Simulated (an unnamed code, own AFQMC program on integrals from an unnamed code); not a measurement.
# BNH₃ (doublet): quantum Monte Carlo beside coupled cluster at distance B1–N2 = 4.498 Å, cc-pVDZ

How near does AFQMC come to the top of the ladder for BNH₃ (doublet)?

Computed with the unnamed code, Gaussian basis, and an in-house AFQMC program on its integrals; all values are calculated. Level: cc-pVDZ, frozen cores.

To be run: PBE (unrestricted); r2SCAN (unrestricted); PBE0 (unrestricted); B3LYP (unrestricted); wB97M-V (unrestricted); B2PLYP (unrestricted); CCSD(T) on UHF; Phaseless AFQMC, CISD trial on UHF; Phaseless AFQMC, single-determinant trial on UHF; CCSD(T) on ROHF; Phaseless AFQMC, CISD trial on ROHF.

1 further run of the same task is left out (it didn't finish).

### Step 1. The system

The geometry derives from a PBE0/def2-TZVP stationary point (not a proven minimum). One bond is set to the value named and the two fragments are kept rigid.

5 atoms, charge 0, spin multiplicity 2.

Atoms are counted from 1 here; the program's logs count them from 0.

Bond lengths: B1–H3 1.210 Å, B1–H4 1.203 Å, N2–H5 0.999 Å. Angles: H3–B1–H4 120.0°.

### Step 2. PBE (unrestricted)

Input file in.yaml:

```yaml
crystal:
  periodic: [false, false, false]
  atoms:
    - {symbol: B, position_ang: [0.000000, 0.111937, 2.414143]}
    - {symbol: N, position_ang: [0.000000, -0.117830, -2.077984]}
    - {symbol: H, position_ang: [0.000000, 1.202467, 2.939254]}
    - {symbol: H, position_ang: [0.000000, -0.881809, 3.092863]}
    - {symbol: H, position_ang: [0.000000, 0.116137, -3.049404]}
basis:
  gaussian: {orbitals: cc-pVDZ}
magnetization: {spin_polarized: true, initial_magnetization: 1}
hamiltonian: {xc: {name: PBE}}
output: {orbitals: {seedname: orbitals}}
```

On the command line:

```console
$ dft run in.yaml --threads 1 --pin off --events-out ev --progress --plain --max-ram 1382MiB
```

Output:

```text
Functional definition: PBE
  name "PBE"
  cite "Perdew, Burke & Ernzerhof, Phys. Rev. Lett. 77, 3865 (1996) doi:10.1103/PhysRevLett.77.3865"
  parent pbe
  parameter kappa = 0.804
  parameter beta = 0.06672455060314922
  exchange = pbe_x(kappa = kappa, mu = beta*pi^2/3)
  correlation = pbe_c(beta = beta)
526 factors; their error is unknown
mean field evaluation 1: about -2190.4333 eV, gradient 3.8e1 eV
mean field evaluation 2: about -1991.3490 eV, gradient 9.5e1 eV
mean field evaluation 4: about -2087.1817 eV, gradient 7.2e1 eV
mean field evaluation 8: about -2195.3877 eV, gradient 1.5e1 eV
mean field evaluation 16: about -2204.6612 eV, gradient 5.1e-2 eV
mean field evaluation 32: about -2204.6379 eV, gradient 1.5e-4 eV
mean field evaluation 64: about -2203.3252 eV, gradient 1.2e-1 eV
mean field -2204.63792831 eV, -81.0189495082 hartree, gradient 1.6e-5 eV, S^2 1.754311; 9 other end points of the search recorded, 0 dependent functions left out
reference -2204.63796348 eV, -81.0189508006 hartree; 8, 7 occupied and 35, 36 virtual orbitals, 526 factors
Total energy: -2204.63796348 eV, -81.0189508006 hartree
```

Run time: 3.2 s. Hardware: 1 thread of Arm Neoverse V2, shared host.

From the report: ⟨S²⟩ of the determinant 1.754 (pure doublet: 0.75). The determinant is far from a pure spin state, so its energy mixes those of several spin states (harmless only where they are near-degenerate, as at dissociation).

### Step 3. r2SCAN (unrestricted)

Changes to in.yaml since step 2:

```diff
@@ -11,3 +11,2 @@
 magnetization: {spin_polarized: true, initial_magnetization: 1}
-hamiltonian: {xc: {name: PBE}}
-output: {orbitals: {seedname: orbitals}}
+hamiltonian: {xc: {name: r2SCAN}}
```

Launched as before.

Output:

```text
Functional definition: r2SCAN
  name "r2SCAN"
  cite "Furness, Kaplan, Ning, Perdew & Sun, J. Phys. Chem. Lett. 11, 8208 (2020) doi:10.1021/acs.jpclett.0c02405"
  cite "Furness, Kaplan, Ning, Perdew & Sun, J. Phys. Chem. Lett. 11, 9248 (2020) doi:10.1021/acs.jpclett.0c03077"
  parent r2scan
  parameter k0 = 0.174
  parameter k1 = 0.065
  parameter a1 = 4.9479
  exchange = r2scan_x(k0 = k0, k1 = k1, a1 = a1)
  correlation = r2scan_c
526 factors; their error is unknown
mean field evaluation 1: about -2193.5425 eV, gradient 3.5e1 eV
mean field evaluation 2: about -1996.9700 eV, gradient 9.2e1 eV
mean field evaluation 4: about -2091.0552 eV, gradient 7.0e1 eV
mean field evaluation 8: about -2197.8315 eV, gradient 1.4e1 eV
mean field evaluation 16: about -2206.8153 eV, gradient 4.1e-3 eV
mean field evaluation 32: about -2206.8153 eV, gradient 4.9e-5 eV
mean field -2206.81530610 eV, -81.0989666661 hartree, gradient 2.2e-5 eV, S^2 1.759146; 6 other end points of the search recorded, 0 dependent functions left out
reference -2206.81531712 eV, -81.0989670709 hartree; 8, 7 occupied and 35, 36 virtual orbitals, 526 factors
Total energy: -2206.81531712 eV, -81.0989670709 hartree
```

Run time: 5 s. Hardware: 1 thread of Arm Neoverse V2, shared host.

From the report: ⟨S²⟩ of the determinant 1.759 (pure doublet: 0.75). The determinant is far from a pure spin state, so its energy mixes those of several spin states (harmless only where they are near-degenerate, as at dissociation).

### Step 4. PBE0 (unrestricted)

Changes to in.yaml since step 3:

```diff
@@ -11,2 +11,3 @@
 magnetization: {spin_polarized: true, initial_magnetization: 1}
-hamiltonian: {xc: {name: r2SCAN}}
+hamiltonian: {xc: {name: PBE0}}
+output: {orbitals: {seedname: orbitals}}
```

The command is unchanged.

Output:

```text
Functional definition: PBE0
  name "PBE0"
  cite "Adamo & Barone, J. Chem. Phys. 110, 6158 (1999) doi:10.1063/1.478522"
  cite "Perdew, Burke & Ernzerhof, Phys. Rev. Lett. 77, 3865 (1996) doi:10.1103/PhysRevLett.77.3865"
  parent pbe
  parameter a = 0.25
  parameter kappa = 0.804
  parameter beta = 0.06672455060314922
  exchange = (1 - a)*pbe_x(kappa = kappa, mu = beta*pi^2/3) + a*exact_x
  correlation = pbe_c(beta = beta)
399 factors; integrals over basis functions are off by at most 1.4e-3 eV
mean field evaluation 1: about -2192.8655 eV, gradient 3.3e1 eV
mean field evaluation 2: about -2002.4190 eV, gradient 8.8e1 eV
mean field evaluation 4: about -2091.2723 eV, gradient 7.0e1 eV
mean field evaluation 8: about -2196.4745 eV, gradient 1.4e1 eV
mean field evaluation 16: about -2205.3003 eV, gradient 8.5e-5 eV
mean field evaluation 32: about -2205.3003 eV, gradient 1.1e-4 eV
mean field -2205.30025202 eV, -81.0432894555 hartree, gradient 5.2e-5 eV, S^2 1.756289; 6 other end points of the search recorded, 0 dependent functions left out
reference -2205.30027785 eV, -81.0432904046 hartree; 8, 7 occupied and 35, 36 virtual orbitals, 399 factors
Total energy: -2205.30027785 eV, -81.0432904046 hartree
```

Wall time 2.4 s (1 thread of Arm Neoverse V2, shared host).

From the report: ⟨S²⟩ of the determinant 1.756 (pure doublet: 0.75). The determinant is far from a pure spin state, so its energy mixes those of several spin states (harmless only where they are near-degenerate, as at dissociation).

### Step 5. B3LYP (unrestricted)

Changes to in.yaml since step 4:

```diff
@@ -11,3 +11,2 @@
 magnetization: {spin_polarized: true, initial_magnetization: 1}
-hamiltonian: {xc: {name: PBE0}}
-output: {orbitals: {seedname: orbitals}}
+hamiltonian: {xc: {name: B3LYP}}
```

Same command.

Output:

```text
Functional definition: B3LYP
  name "B3LYP"
  cite "Stephens, Devlin, Chabalowski & Frisch, J. Phys. Chem. 98, 11623 (1994) doi:10.1021/j100096a001"
  cite "Becke, Phys. Rev. A 38, 3098 (1988) doi:10.1103/PhysRevA.38.3098"
  cite "Lee, Yang & Parr, Phys. Rev. B 37, 785 (1988) doi:10.1103/PhysRevB.37.785"
  cite "Vosko, Wilk & Nusair, Can. J. Phys. 58, 1200 (1980) doi:10.1139/p80-159"
  parameter a0 = 0.2
  parameter ax = 0.72
  parameter ac = 0.81
  exchange = (1 - a0 - ax)*slater_x + ax*b88_x + a0*exact_x
  correlation = (1 - ac)*vwn_rpa_c + ac*lyp_c
399 factors; integrals over basis functions are off by at most 1.4e-3 eV
mean field evaluation 1: about -2195.4005 eV, gradient 3.5e1 eV
mean field evaluation 2: about -2002.9350 eV, gradient 9.0e1 eV
mean field evaluation 4: about -2093.6764 eV, gradient 7.0e1 eV
mean field evaluation 8: about -2199.4294 eV, gradient 1.4e1 eV
mean field evaluation 16: about -2208.3355 eV, gradient 2.0e-4 eV
mean field evaluation 32: about -2207.5418 eV, gradient 6.1e0 eV
mean field -2208.33553832 eV, -81.1548341696 hartree, gradient 1.4e-5 eV, S^2 1.755200; 6 other end points of the search recorded, 0 dependent functions left out
reference -2208.33577870 eV, -81.1548430036 hartree; 8, 7 occupied and 35, 36 virtual orbitals, 399 factors
Total energy: -2208.33577870 eV, -81.1548430036 hartree
```

Run time: 2.5 s. Hardware: 1 thread of Arm Neoverse V2, shared host.

From the report: ⟨S²⟩ of the determinant 1.755 (pure doublet: 0.75). The determinant is far from a pure spin state, so its energy mixes those of several spin states (harmless only where they are near-degenerate, as at dissociation).

### Step 6. wB97M-V (unrestricted)

Changes to in.yaml since step 5:

```diff
@@ -11,2 +11,3 @@
 magnetization: {spin_polarized: true, initial_magnetization: 1}
-hamiltonian: {xc: {name: B3LYP}}
+hamiltonian: {xc: {name: wB97M-V}}
+output: {orbitals: {seedname: orbitals}}
```

Launched as before.

Output:

```text
Functional definition: wB97M-V
  name "wB97M-V"
  cite "Mardirossian & Head-Gordon, J. Chem. Phys. 144, 214110 (2016) doi:10.1063/1.4952647"
  cite "Becke, J. Chem. Phys. 107, 8554 (1997) doi:10.1063/1.475007"
  cite "Vydrov & Van Voorhis, J. Chem. Phys. 133, 244103 (2010) doi:10.1063/1.3521275"
  # Of w^i u^j: cxij and so on, Table III.
  parameter omega = 0.3/bohr
  parameter cx = 0.15
  parameter cx01 = 1.007
  parameter cx10 = 0.259
  parameter css00 = 0.443
  parameter css04 = -1.437
  parameter css10 = -4.535
  parameter css20 = -3.390
  parameter css43 = 4.278
  parameter cos00 = 1.000
  parameter cos10 = 1.358
  parameter cos20 = 2.924
  parameter cos21 = -8.812
  parameter cos60 = -1.390
  parameter cos61 = 9.142
  parameter b = 6.0
  parameter c = 0.01
  gx(w, u) = 1 - cx + cx01*u + cx10*w
  gss(w, u) = css00 + css04*u^4 + css10*w + css20*w^2 + css43*w^4*u^3
  gos(w, u) = cos00 + cos10*w + (cos20 + cos21*u)*w^2 + (cos60 + cos61*u)*w^6
  exchange = spin_sum(e_x_unif_sr(omega)*gx(b97_w, b97_u_x)) + cx*exact_x_sr(omega) + exact_x_lr(omega)
  correlation = spin_sum(e_c_pw_mod_same_spin*gss(b97_w, b97_u_same))
      + integral(e_c_pw_mod_opposite_spin*gos(b97_w_opposite, b97_u_opposite)) + vv10(b, c)
399 factors; integrals over basis functions are off by at most 1.4e-3 eV
136 factors; integrals over basis functions are off by at most 1.6e-5 eV
mean field evaluation 1: about -2195.1299 eV, gradient 3.0e1 eV
mean field evaluation 2: about -2080.8563 eV, gradient 8.2e1 eV
mean field evaluation 4: about -2176.1865 eV, gradient 5.3e1 eV
mean field evaluation 8: about -2198.1476 eV, gradient 1.4e1 eV
mean field evaluation 16: about -2206.7136 eV, gradient 7.6e-5 eV
mean field evaluation 32: about -2205.7308 eV, gradient 5.1e0 eV
mean field -2206.71355833 eV, -81.0952275044 hartree, gradient 7.6e-5 eV, S^2 1.755212; 6 other end points of the search recorded, 0 dependent functions left out
reference -2206.71359618 eV, -81.0952288954 hartree; 8, 7 occupied and 35, 36 virtual orbitals, 399 factors
Total energy: -2206.71359618 eV, -81.0952288954 hartree
```

Wall time 12 s (1 thread of Arm Neoverse V2, shared host).

From the report: ⟨S²⟩ of the determinant 1.755 (pure doublet: 0.75). The determinant is far from a pure spin state, so its energy mixes those of several spin states (harmless only where they are near-degenerate, as at dissociation).

### Step 7. B2PLYP (unrestricted)

Changes to in.yaml since step 6:

```diff
@@ -11,3 +11,3 @@
 magnetization: {spin_polarized: true, initial_magnetization: 1}
-hamiltonian: {xc: {name: wB97M-V}}
-output: {orbitals: {seedname: orbitals}}
+hamiltonian: {xc: {name: B2PLYP}}
+correlation: {electrons: outside_noble_gas}
```

Same command.

Output:

```text
Functional definition: B2PLYP
  name "B2PLYP"
  cite "Grimme, J. Chem. Phys. 124, 034108 (2006) doi:10.1063/1.2148954"
  cite "Becke, Phys. Rev. A 38, 3098 (1988) doi:10.1103/PhysRevA.38.3098"
  cite "Lee, Yang & Parr, Phys. Rev. B 37, 785 (1988) doi:10.1103/PhysRevB.37.785"
  parameter a = 0.53
  parameter c = 0.27
  exchange = (1 - a)*b88_x + a*exact_x
  correlation = (1 - c)*lyp_c + c*(mp2_os + mp2_ss)
399 factors; integrals over basis functions are off by at most 1.4e-3 eV
mean field evaluation 1: about -2192.6561 eV, gradient 2.9e1 eV
mean field evaluation 2: about -2192.6546 eV, gradient 2.9e1 eV
mean field evaluation 4: about -2195.5033 eV, gradient 1.3e1 eV
mean field evaluation 8: about -2195.5033 eV, gradient 1.3e1 eV
mean field evaluation 16: about -2204.2813 eV, gradient 3.2e-5 eV
mean field evaluation 32: about -2204.2813 eV, gradient 7.1e-5 eV
mean field evaluation 64: about -2104.2880 eV, gradient 4.9e1 eV
mean field -2204.28130762 eV, -81.0058439394 hartree, gradient 1.1e-6 eV, S^2 1.758203; 7 other end points of the search recorded, 0 dependent functions left out
2 core orbitals not correlated: weight in the atoms' cores, before any rotation towards them, 1.000 or more for the frozen orbitals, at most 0.000 for the correlated occupied ones
reference -2204.28145891 eV, -81.0058494992 hartree; 6, 5 occupied and 35, 36 virtual orbitals, 399 factors
second order -5.59491394 eV of doubles, -0.00000000 eV of singles
Total energy: -2205.79208567 eV, -81.0613640088 hartree
```

Run time: 3 s. Hardware: 1 thread of Arm Neoverse V2, shared host.

From the report: ⟨S²⟩ of the determinant 1.758 (pure doublet: 0.75). The determinant is far from a pure spin state, so its energy mixes those of several spin states (harmless only where they are near-degenerate, as at dissociation).

### Step 8. CCSD(T) on UHF

Changes to in.yaml since step 7:

```diff
@@ -11,3 +11,2 @@
 magnetization: {spin_polarized: true, initial_magnetization: 1}
-hamiltonian: {xc: {name: B2PLYP}}
-correlation: {electrons: outside_noble_gas}
+correlation: {method: ccsd_t, electrons: outside_noble_gas, hamiltonian_folder: ham}
```

The command is unchanged.

Output:

```text
Functional definition: HF
  name "HF"
  cite "Fock, Z. Phys. 61, 126 (1930) doi:10.1007/BF01340294"
  parent pbe
  exchange = exact_x
  correlation = 0
399 factors; integrals over basis functions are off by at most 1.4e-3 eV
mean field evaluation 1: about -2184.9564 eV, gradient 2.4e1 eV
mean field evaluation 2: about -2184.9561 eV, gradient 2.4e1 eV
mean field evaluation 4: about -2186.8388 eV, gradient 1.5e1 eV
mean field evaluation 8: about -2195.7661 eV, gradient 1.0e1 eV
mean field evaluation 16: about -2196.4265 eV, gradient 2.9e-6 eV
mean field evaluation 32: about -2186.8382 eV, gradient 1.5e1 eV
mean field evaluation 64: about -2195.5293 eV, gradient 2.0e-6 eV
mean field evaluation 96: about -2195.4846 eV, gradient 1.9e0 eV
mean field evaluation 128: about -2195.6258 eV, gradient 2.2e0 eV
mean field evaluation 160: about -2195.5293 eV, gradient 1.7e-3 eV
mean field evaluation 192: about -2193.9127 eV, gradient 1.7e-2 eV
mean field evaluation 224: about -2193.4738 eV, gradient 2.1e-3 eV
mean field evaluation 256: about -2193.4738 eV, gradient 8.0e-3 eV
mean field evaluation 288: about -2195.5258 eV, gradient 3.8e-1 eV
mean field evaluation 320: about -2193.9128 eV, gradient 1.2e-3 eV
mean field evaluation 352: about -2193.4523 eV, gradient 9.0e-1 eV
mean field evaluation 384: about -2192.4845 eV, gradient 4.3e-4 eV
mean field evaluation 416: about -2191.4102 eV, gradient 4.1e-1 eV
mean field evaluation 448: about -2191.4077 eV, gradient 3.2e-3 eV
mean field evaluation 480: about -2191.5954 eV, gradient 4.7e-4 eV
mean field evaluation 512: about -2190.6009 eV, gradient 3.5e-1 eV
mean field evaluation 544: about -2190.2535 eV, gradient 1.7e-2 eV
mean field evaluation 576: about -2189.7589 eV, gradient 1.2e-1 eV
mean field evaluation 608: about -2195.5293 eV, gradient 2.0e-3 eV
mean field evaluation 640: about -2193.9121 eV, gradient 9.5e-2 eV
mean field evaluation 672: about -2193.9128 eV, gradient 6.5e-3 eV
mean field evaluation 704: about -2195.5293 eV, gradient 2.0e-6 eV
mean field -2196.42645480 eV, -80.7171834228 hartree, gradient 2.9e-6 eV, S^2 1.765272; 16 other end points of the search recorded, 0 dependent functions left out
determinant -2196.42645480 eV, -80.7171834228 hartree, with singles and doubles -2202.10183790 eV, -80.9257499048 hartree
determinant -2195.52927519 eV, -80.6842126799 hartree, with singles and doubles -2201.48287735 eV, -80.9030035238 hartree
determinant -2195.52895179 eV, -80.6842007954 hartree, with singles and doubles -2201.48368006 eV, -80.9030330229 hartree
determinant -2194.81239654 eV, -80.6578678756 hartree, with singles and doubles -2200.62475328 eV, -80.8714680461 hartree
determinant -2193.91279567 eV, -80.6248081533 hartree, with singles and doubles -2199.95886337 eV, -80.8469970430 hartree
determinant -2193.91267867 eV, -80.6248038536 hartree, with singles and doubles -2199.96005672 eV, -80.8470408979 hartree
determinant -2193.47375815 eV, -80.6086738221 hartree, with singles and doubles -2199.85948165 eV, -80.8433448324 hartree
determinant -2193.47011790 eV, -80.6085400452 hartree, with singles and doubles -2199.85802163 eV, -80.8432911775 hartree
2 core orbitals not correlated: weight in the atoms' cores, before any rotation towards them, 1.000 or more for the frozen orbitals, at most 0.000 for the correlated occupied ones
reference -2196.42645480 eV, -80.7171834228 hartree; 6, 5 occupied and 35, 36 virtual orbitals, 399 factors
second order -4.61149084 eV of doubles, -0.00000000 eV of singles
cycle   1  -5.67540634 eV  change   -2.3e-5 eV  update   2.3e-4
cycle   2  -5.67544975 eV  change   -4.3e-5 eV  update   1.5e-4
cycle   3  -5.67545840 eV  change   -8.6e-6 eV  update   6.0e-5
cycle   4  -5.67545629 eV  change    2.1e-6 eV  update   2.4e-5
cycle   5  -5.67546597 eV  change   -9.7e-6 eV  update   8.9e-6
cycle   6  -5.67547585 eV  change   -9.9e-6 eV  update   6.5e-6
perturbative correction -0.07215674 eV, -0.0026517115 hartree
Total energy: -2202.17408740 eV, -80.9284050247 hartree
```

It took 3.5 s on 1 thread of Arm Neoverse V2, shared host.

From the report: ⟨S²⟩ of the determinant 1.765 (pure doublet: 0.75); correlation -5.7476 eV; T1 0.008; largest double amplitude 0.05. The determinant is far from a pure spin state, so its energy mixes those of several spin states (harmless only where they are near-degenerate, as at dissociation).

This run also writes the integrals to the folder ham.

### Step 9. Phaseless AFQMC, CISD trial on UHF

It reads the integrals that the CCSD(T) run on this determinant wrote.

On the command line:

```console
$ afqmc ham --method phaseless --trial cisd --walkers 60 --populations 1 --least-time 40 --time-step 0.005 --steps-per-block 50 --equilibration-blocks 40 --max-blocks 300 --target-error 0.0008 --factor-cut 1e-05 --start spin_pure --seed 3275 --release-times 0.24,0.51,0.99,1.62,2.4 --release-step 0.03 --release-every 4 --taylor-order 6
```

Output:

```text
orbitals 41  electrons 6 5  factors 285 of 399
reference energy -80.71718342 Eh
CCSD correlation -0.20856986 Eh in 13 cycles, weight of the determinant in the CISD state 0.9144
energy of the start -80.925207 Eh
 block  time / (1/Eh)  mean weight  energy / Eh
     1     0.250  0.9988  -80.923258
     2     0.500  0.9975  -80.924092
     3     0.750  1.0021  -80.925749
     4     1.000  1.0007  -80.925590
     5     1.250  1.0010  -80.926961
     6     1.500  1.0015  -80.927930
     7     1.750  1.0014  -80.930078
     8     2.000  0.9967  -80.928617
     9     2.250  1.0004  -80.927973
    10     2.500  1.0018  -80.928925
    11     2.750  1.0018  -80.927790
    16     4.000  1.0021  -80.931661
    21     5.250  1.0006  -80.930729
    26     6.500  0.9981  -80.927407
    31     7.750  1.0003  -80.928206
    36     9.000  1.0004  -80.928093
    41    10.250  0.9993  -80.929213
    46    11.500  0.9997  -80.928416
    51    12.750  1.0007  -80.931064
    56    14.000  0.9998  -80.930406
    61    15.250  1.0010  -80.929518
    66    16.500  0.9994  -80.930355
    71    17.750  1.0006  -80.927899
    76    19.000  1.0005  -80.927947
    81    20.250  1.0005  -80.930771
    86    21.500  0.9983  -80.928947
    91    22.750  1.0009  -80.925496
    96    24.000  0.9998  -80.929276
   101    25.250  1.0016  -80.926994
   106    26.500  0.9984  -80.932479
   111    27.750  1.0015  -80.927988
   116    29.000  1.0001  -80.929169
   121    30.250  1.0002  -80.928792
   126    31.500  1.0006  -80.928386
   131    32.750  0.9984  -80.928785
   136    34.000  1.0002  -80.926147
   141    35.250  1.0002  -80.925627
   146    36.500  0.9977  -80.928514
   151    37.750  0.9989  -80.930111
   156    39.000  1.0020  -80.931589
   161    40.250  0.9994  -80.927719
   166    41.500  0.9975  -80.926639
   171    42.750  0.9986  -80.927402
   176    44.000  0.9990  -80.926340
   181    45.250  0.9975  -80.930009
   186    46.500  1.0024  -80.926142
   191    47.750  0.9994  -80.927459
   196    49.000  0.9998  -80.927766
blocks merged  error / Eh  count
     1  0.000146  160
     2  0.000178  80
     4  0.000185  40
     8  0.000212  20
    16  0.000224  10
released: time / (1/Eh)  energy / Eh  error  mean overlap
  0.24  -80.928570  0.000215  0.9960
  0.51  -80.928577  0.000209  1.0154
  0.99  -80.928765  0.000239  1.0138
  1.62  -80.928870  0.000294  1.0228
  2.40  -80.928676  0.000329  1.0179
energy -80.928794 +/- 0.000212 Eh
```

Energy -2202.1847 ± 0.0058 eV. Caveats: constraint bias not in the error.

(Continued in part 2 of 2.)
